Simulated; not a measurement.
## Computed properties of Al

Al:
```cif
data_Al
_chemical_formula_sum 'Al1'
_space_group_name_H-M_alt 'P 1'
_space_group_IT_number 1
_cell_length_a 2.83831
_cell_length_b 2.83831
_cell_length_c 2.83831
_cell_angle_alpha 60.000
_cell_angle_beta 60.000
_cell_angle_gamma 60.000
loop_
_space_group_symop_operation_xyz
  'x, y, z'
loop_
_atom_site_label
_atom_site_type_symbol
_atom_site_fract_x
_atom_site_fract_y
_atom_site_fract_z
_atom_site_occupancy
Al1 Al 0.00000 0.00000 0.00000 1
```

Space group Fm-3m (No. 225), fcc (Cu type); conventional cell a = 4.014 Å, b = 4.014 Å, c = 4.014 Å, α = 90.00°, β = 90.00°, γ = 90.00°.

Method: DFT-PBEsol with PAW potentials. The cell and atoms are relaxed at this level. Other levels are named where they apply.

Cell and energy:

- Volume per atom: 16.17 Å³
- Density: 2.77 g/cm³

Electronic structure:

- Electronic character = metallic (no gap)
- Density of states at the Fermi level = 0.38 states/eV per atom (mean over ±0.08 eV)

Mechanics:

Bulk modulus (Birch–Murnaghan fit): 82.5 GPa
Pressure derivative B′: 4.6
Elastic constants (relaxed ions, GPa): C11 = 119, C12 = 64.1, C44 = 36.7
Mechanical stability: stable (all eigenvalues of C positive)
Hill bulk and shear moduli: 82.5 and 32.7 GPa
Young's modulus: 86.8 GPa
Poisson's ratio: 0.32
Debye temperature from the elastic constants: 454 K

Measured values beside these (the calculation is for a static lattice, so differences also hold thermal and zero-point effects unless the basis says static lattice):

| quantity | measured | PBEsol | basis and source |
|---|---|---|---|
| a (Å) | 4.018 | 4.014 | static lattice; 0 K; static lattice: zero-point anharmonic expansion removed; as given in Daniel Mejia-Rodriguez, S. B. Trickey, Physical review. B. (2018), arXiv:1807.09216 |
| B₀ (GPa) | 80.8 | 82.5 | static lattice; 0 K; corrected for temperature and zero-point phonon effects; as given in H. Levämäki, M. P. J. Punkkinen, K. Kokko et al., Physical Review B (2014), arXiv:1402.3671 |
| C11 (GPa) | 114 | 119 | 0 K or low temperature; 0 K; low-temperature values given for 0 K; zero-point effects included; as given in Changle Li, Song Lu, Levente Vitos, Scripta Materialia (2021), arXiv:2102.01972 |
| C12 (GPa) | 61.9 | 64.1 | 0 K or low temperature; 0 K; low-temperature values given for 0 K; zero-point effects included; as given in Changle Li, Song Lu, Levente Vitos, Scripta Materialia (2021), arXiv:2102.01972 |
| C44 (GPa) | 31.6 | 36.7 | 0 K or low temperature; 0 K; low-temperature values given for 0 K; zero-point effects included; as given in Changle Li, Song Lu, Levente Vitos, Scripta Materialia (2021), arXiv:2102.01972 |

The PBEsol relaxation kept the symmetry of its start. As this level gives no gap, shear constants depend on the k-mesh and smearing (Fermi–Dirac, 0.1 eV here).

Potentials: the earlier of the program's two PAW sets. The files were generated under PBE; for other functionals the program regenerates the frozen cores, and for LDA and PBEsol the local potential too.
